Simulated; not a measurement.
# C₂H₃ClS: a spread of methods and bases

Aim: run C₂H₃ClS under a spread of inputs, and see what each costs and gives.

Program: an electronic-structure code, Gaussian basis. Level of theory: the settings change from run to run. These are calculated values, not measurements.

**1. The molecule**

The geometry comes from an earlier relaxation with PBE0-D4 in a triple-zeta def2 set; it is a stationary point, not always the lowest conformer.

SMILES `C=C(S)Cl`, 7 atoms, charge 0, spin multiplicity 1.

Atoms are counted from 1 here; the program's logs count them from 0.

Bond lengths: C1–C2 1.326 Å, C1–H5 1.082 Å, C1–H6 1.082 Å, C2–S3 1.752 Å, C2–Cl4 1.730 Å, S3–H7 1.343 Å. Angles: C2–C1–H5 120.0°, C2–C1–H6 121.1°, H5–C1–H6 118.9°, C1–C2–S3 122.4°, C1–C2–Cl4 121.0°, S3–C2–Cl4 116.5°, C2–S3–H7 96.4°.

**2. SPW92/def2-TZVPP**

This run has atoms shaken by 0.15 Å, high accuracy.

in.yaml reads:

```yaml
crystal:
  periodic: [false, false, false]
  atoms:
    - {symbol: C, position_ang: [-0.787834, 0.893477, 0.452562]}
    - {symbol: C, position_ang: [-0.208119, -0.252740, -0.082736]}
    - {symbol: S, position_ang: [1.108140, -0.816322, 0.939358]}
    - {symbol: Cl, position_ang: [-0.307042, -1.045431, -1.493173]}
    - {symbol: H, position_ang: [-0.262436, 1.723458, 1.242836]}
    - {symbol: H, position_ang: [-1.671743, 1.407785, -0.374746]}
    - {symbol: H, position_ang: [1.837324, -1.558885, -0.053047]}
basis:
  gaussian: {orbitals: def2-TZVPP}
hamiltonian: {xc: {name: SPW92}}
accuracy: high
```

Launch:

```
dft run in.yaml --threads 2 --pin off --events-out ev --progress --plain --max-ram 4352MiB
```

The log of the run:

```text
Functional definition: SPW92
  name "SPW92"
  cite "Dirac, Proc. Camb. Phil. Soc. 26, 376 (1930) doi:10.1017/S0305004100016108"
  cite "Slater, Phys. Rev. 81, 385 (1951) doi:10.1103/PhysRev.81.385"
  cite "Perdew & Wang, Phys. Rev. B 45, 13244 (1992) doi:10.1103/PhysRevB.45.13244"
  exchange = slater_x
  correlation = pw_c
3221 factors; integrals over basis functions are off by at most 5.1e-9 eV
mean field evaluation 1: about -25371.0231 eV, gradient 6.9e1 eV
mean field evaluation 2: about -25296.7530 eV, gradient 1.5e2 eV
mean field evaluation 4: about -25380.9903 eV, gradient 2.6e1 eV
mean field evaluation 8: about -25382.6575 eV, gradient 2.0e-1 eV
mean field evaluation 16: about -25382.6473 eV, gradient 2.5e-4 eV
mean field -25382.64727776 eV, -932.7950824814 hartree, gradient 4.4e-8 eV, S^2 0.000000; 0 other end points of the search recorded, 0 dependent functions left out
reference -25382.64728078 eV, -932.7950825924 hartree; 24, 24 occupied and 164, 164 virtual orbitals, 3221 factors
Total energy: -25382.64728078 eV, -932.7950825924 hartree
```

Run time: 6.5 s. Hardware: 2 threads of Arm Neoverse V2, shared host; peak memory 0.76 GiB.

**3. PBE0-DH/aug-cc-pVTZ**

This run has unrestricted orbitals, atoms shaken by 0.03 Å.

in.yaml reads:

```yaml
crystal:
  periodic: [false, false, false]
  atoms:
    - {symbol: C, position_ang: [-0.776971, 0.848188, 0.190186]}
    - {symbol: C, position_ang: [-0.074984, -0.236544, -0.185481]}
    - {symbol: S, position_ang: [1.208561, -0.955107, 0.850575]}
    - {symbol: Cl, position_ang: [-0.424903, -1.034690, -1.622958]}
    - {symbol: H, position_ang: [-0.421499, 1.438662, 1.173042]}
    - {symbol: H, position_ang: [-1.533769, 1.239269, -0.343041]}
    - {symbol: H, position_ang: [1.951132, -1.304058, -0.168235]}
basis:
  gaussian: {orbitals: aug-cc-pVTZ}
magnetization: {spin_polarized: true, initial_magnetization: 0}
hamiltonian: {xc: {name: PBE0-DH}}
output: {forces: true}
```

Launched as before.

The log of the run:

```text
Functional definition: PBE0-DH
  name "PBE0-DH"
  cite "Brémond & Adamo, J. Chem. Phys. 135, 024106 (2011) doi:10.1063/1.3604569"
  cite "Perdew, Burke & Ernzerhof, Phys. Rev. Lett. 77, 3865 (1996) doi:10.1103/PhysRevLett.77.3865"
  parameter a = 1/2
  parameter c = 1/8
  exchange = (1 - a)*pbe_x + a*exact_x
  correlation = (1 - c)*pbe_c + c*(mp2_os + mp2_ss)
1486 factors; integrals over basis functions are off by at most 7.3e-4 eV
mean field evaluation 1: about -25462.6433 eV, gradient 3.0e1 eV
mean field evaluation 2: about -25462.7486 eV, gradient 3.0e1 eV
mean field evaluation 4: about -25467.2199 eV, gradient 2.5e0 eV
mean field evaluation 8: about -25467.2650 eV, gradient 1.3e-1 eV
mean field evaluation 16: about -25467.2651 eV, gradient 1.1e-4 eV
mean field -25467.26514960 eV, -935.9047319156 hartree, gradient 3.2e-6 eV, S^2 0.000000; 2 other end points of the search recorded, 0 dependent functions left out
12 core orbitals not correlated: weight in the atoms' cores, before any rotation towards them, 1.000 or more for the frozen orbitals, at most 0.000 for the correlated occupied ones
reference -25467.26518059 eV, -935.9047330542 hartree; 12, 12 occupied and 237, 237 virtual orbitals, 1486 factors
second order -23.83099369 eV of doubles, -0.00000000 eV of singles
the calculation of the forces begins
Total energy: -25470.24405480 eV, -936.0142046623 hartree
Atom 0 at    -0.776971     0.848188     0.190186 Å, force     4.357535    -0.535460     4.069216 eV/Å
Atom 1 at    -0.074984    -0.236544    -0.185481 Å, force    -0.093978     1.322116     1.736952 eV/Å
Atom 2 at     1.208561    -0.955107     0.850575 Å, force    -1.209254     0.657830     0.035901 eV/Å
Atom 3 at    -0.424903    -1.034690    -1.622958 Å, force    -0.186677    -0.602061    -0.922285 eV/Å
Atom 4 at    -0.421499     1.438662     1.173042 Å, force    -0.990099    -1.629554    -2.515906 eV/Å
Atom 5 at    -1.533769     1.239269    -0.343041 Å, force    -2.488042     1.098440    -1.778074 eV/Å
Atom 6 at     1.951132    -1.304058    -0.168235 Å, force     0.610516    -0.311310    -0.625804 eV/Å
Dipole moment:     0.033715     0.132706    -0.016534 e Å
```

It took 42 s on 2 threads of Arm Neoverse V2, shared host; peak memory 1.4 GiB.

Largest force 5.986 eV/Å, dipole 0.66 D, ⟨S²⟩ 0.000.

**4. B97M-V/def2-TZVP**

Options: unrestricted orbitals, atoms shaken by 0.03 Å.

in.yaml reads:

```yaml
crystal:
  periodic: [false, false, false]
  atoms:
    - {symbol: C, position_ang: [-0.665827, 0.881640, 0.229061]}
    - {symbol: C, position_ang: [0.044940, -0.253129, -0.119640]}
    - {symbol: S, position_ang: [1.190784, -0.929897, 0.899682]}
    - {symbol: Cl, position_ang: [-0.460604, -1.132634, -1.649115]}
    - {symbol: H, position_ang: [-0.357612, 1.385296, 1.099433]}
    - {symbol: H, position_ang: [-1.531143, 1.266040, -0.420680]}
    - {symbol: H, position_ang: [1.997669, -1.339455, -0.051700]}
basis:
  gaussian: {orbitals: def2-TZVP}
magnetization: {spin_polarized: true, initial_magnetization: 0}
hamiltonian: {xc: {name: B97M-V}}
output: {forces: true}
```

The command is unchanged.

The log of the run:

```text
Functional definition: B97M-V
  name "B97M-V"
  cite "Mardirossian & Head-Gordon, J. Chem. Phys. 142, 074111 (2015) doi:10.1063/1.4907719"
  cite "Becke, J. Chem. Phys. 107, 8554 (1997) doi:10.1063/1.475007"
  cite "Vydrov & Van Voorhis, J. Chem. Phys. 133, 244103 (2010) doi:10.1063/1.3521275"
  # Of w^i u^j: cxij and so on, Table III.
  parameter cx00 = 1.000
  parameter cx01 = 1.308
  parameter cx02 = 1.901
  parameter cx10 = 0.416
  parameter cx11 = 3.070
  parameter css00 = 1.000
  parameter css02 = -1.855
  parameter css10 = -5.668
  parameter css32 = -20.497
  parameter css42 = -20.364
  parameter cos00 = 1.000
  parameter cos01 = 1.573
  parameter cos03 = -6.298
  parameter cos10 = 2.535
  parameter cos32 = -6.427
  parameter b = 6.0
  parameter c = 0.01
  gx(w, u) = cx00 + cx01*u + cx02*u^2 + (cx10 + cx11*u)*w
  gss(w, u) = css00 + css02*u^2 + css10*w + (css32*w^3 + css42*w^4)*u^2
  gos(w, u) = cos00 + cos01*u + cos03*u^3 + cos10*w + cos32*w^3*u^2
  exchange = spin_sum(e_x_unif_s*gx(b97_w, b97_u_x))
  correlation = spin_sum(e_c_pw_mod_same_spin*gss(b97_w, b97_u_same))
      + integral(e_c_pw_mod_opposite_spin*gos(b97_w_opposite, b97_u_opposite)) + vv10(b, c)
1009 factors; their error is unknown
mean field evaluation 1: about -25467.3378 eV, gradient 3.9e1 eV
mean field evaluation 2: about -25446.6446 eV, gradient 6.7e1 eV
mean field evaluation 4: about -25475.2836 eV, gradient 4.0e0 eV
mean field evaluation 8: about -25475.3813 eV, gradient 1.5e-1 eV
mean field evaluation 16: about -25475.3620 eV, gradient 2.7e-4 eV
mean field -25475.36195062 eV, -936.2022838646 hartree, gradient 3.7e-5 eV, S^2 0.000000; 0 other end points of the search recorded, 0 dependent functions left out
the calculation of the forces begins
reference -25475.36200014 eV, -936.2022856846 hartree; 24, 24 occupied and 130, 130 virtual orbitals, 1009 factors
Total energy: -25475.36200014 eV, -936.2022856846 hartree
Atom 0 at    -0.665827     0.881640     0.229061 Å, force    -0.220680    -2.171585    -2.864311 eV/Å
Atom 1 at     0.044940    -0.253129    -0.119640 Å, force    -3.293244     2.507040    -1.223746 eV/Å
Atom 2 at     1.190784    -0.929897     0.899682 Å, force     0.499305    -0.625216     1.111528 eV/Å
Atom 3 at    -0.460604    -1.132634    -1.649115 Å, force     0.639410     0.696415     1.392601 eV/Å
Atom 4 at    -0.357612     1.385296     1.099433 Å, force     0.150451     0.678217     0.741630 eV/Å
Atom 5 at    -1.531143     1.266040    -0.420680 Å, force     1.600340    -0.783584     1.347083 eV/Å
Atom 6 at     1.997669    -1.339455    -0.051700 Å, force     0.624419    -0.301287    -0.504786 eV/Å
Dipole moment:     0.137141     0.122411     0.118187 e Å
```

It took 12 s on 2 threads of Arm Neoverse V2, shared host; peak memory 0.32 GiB.

Largest force 4.316 eV/Å, dipole 1.05 D, ⟨S²⟩ 0.000.

**5. rPW86-PBE/cc-pVDZ**

This run has the search for lower states set to full.

in.yaml reads:

```yaml
crystal:
  periodic: [false, false, false]
  atoms:
    - {symbol: C, position_ang: [-0.696689, 0.873658, 0.217682]}
    - {symbol: C, position_ang: [-0.038370, -0.219048, -0.144375]}
    - {symbol: S, position_ang: [1.183291, -0.958933, 0.870005]}
    - {symbol: Cl, position_ang: [-0.433865, -1.053388, -1.607478]}
    - {symbol: H, position_ang: [-0.406547, 1.408465, 1.112838]}
    - {symbol: H, position_ang: [-1.530836, 1.242071, -0.364038]}
    - {symbol: H, position_ang: [1.984216, -1.360825, -0.130433]}
basis:
  gaussian: {orbitals: cc-pVDZ}
hamiltonian: {xc: {name: rPW86-PBE}}
scf: {lower_state_search: full}
```

Launched as before.

The log of the run:

```text
Functional definition: rPW86-PBE
  name "rPW86-PBE"
  cite "Murray, Lee & Langreth, J. Chem. Theory Comput. 5, 2754 (2009) doi:10.1021/ct900365q"
  cite "Perdew, Burke & Ernzerhof, Phys. Rev. Lett. 77, 3865 (1996) doi:10.1103/PhysRevLett.77.3865"
  parent pbe
  exchange = rpw86_x
  correlation = pbe_c
1049 factors; their error is unknown
mean field evaluation 1: about -25496.7332 eV, gradient 5.6e1 eV
mean field evaluation 2: about -25473.5726 eV, gradient 9.9e1 eV
mean field evaluation 4: about -25504.9910 eV, gradient 6.9e0 eV
mean field evaluation 8: about -25505.1376 eV, gradient 1.9e-1 eV
mean field evaluation 16: about -25505.0863 eV, gradient 2.1e-4 eV
mean field -25505.08625839 eV, -937.2946320274 hartree, gradient 3.1e-5 eV, S^2 0.000000; 0 other end points of the search recorded, 0 dependent functions left out
reference -25505.08634111 eV, -937.2946350675 hartree; 24, 24 occupied and 55, 55 virtual orbitals, 1049 factors
Total energy: -25505.08634111 eV, -937.2946350675 hartree
```

Run time: 2.4 s. Hardware: 2 threads of Arm Neoverse V2, shared host.

(Continued in part 2 of 2.)
